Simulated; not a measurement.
With r²SCAN+D4 (plane waves, PAW), TlCl in the CsCl type structure (Pm-3m) relaxes to a = 3.830 Å. Tl has 8 nearest neighbours from 3.32 Å (cubic); Cl has 8 nearest neighbours from 3.32 Å (cubic). Its formation energy from the elements is -1.14 eV/atom, with no fitted shifts.

It is gapped at this level: 2.49 eV (direct). The valence maximum lies at X and the conduction minimum at X (3 equivalent valleys). The screened hybrid HSE06 puts the gap at 2.82 eV. Gap from r²SCAN+D4 with spin–orbit coupling: 1.93 eV. The electron mass is 0.18, 0.31, 0.31 mₑ (principal values). The hole mass is 0.29, 0.59, 0.59 mₑ (principal values).

Perturbation theory gives ε∞ = 4.97. Letting the ions move raises it to ε0 = 53.6. Born charges are Tl +2.03, Cl -2.03 e. The phonon dispersion is stable (no imaginary branch). Without the LO–TO term the highest mode at Γ lies at 50 cm⁻¹. Bader charges are Tl +0.73, Cl -0.73 e.

Measured, for comparison: ε∞ 4.76 [room temperature; 300 K; as given in arXiv:1907.03971] against 4.97; ε0 32.6 [room temperature; 300 K; as given in arXiv:1907.03971] against 53.6; ΔH_f (eV/atom) -1.06 [room temperature; 298 K; as given in Amanda Wang, Ryan Kingsbury, Matthew McDermott et al., Scientific Reports (2021), doi:10.1038/s41598-021-94550-5] against -1.14. The calculation is for a static lattice.

The cell was relaxed with r²SCAN+D4 under the symmetry of its start. The references are the lowest solids computed at this level, not always the standard phases (solids in place of the gases). Scalar-relativistic: spin–orbit coupling is off unless named, which matters more the heavier the elements.

Potentials: the later of the program's two PAW sets.
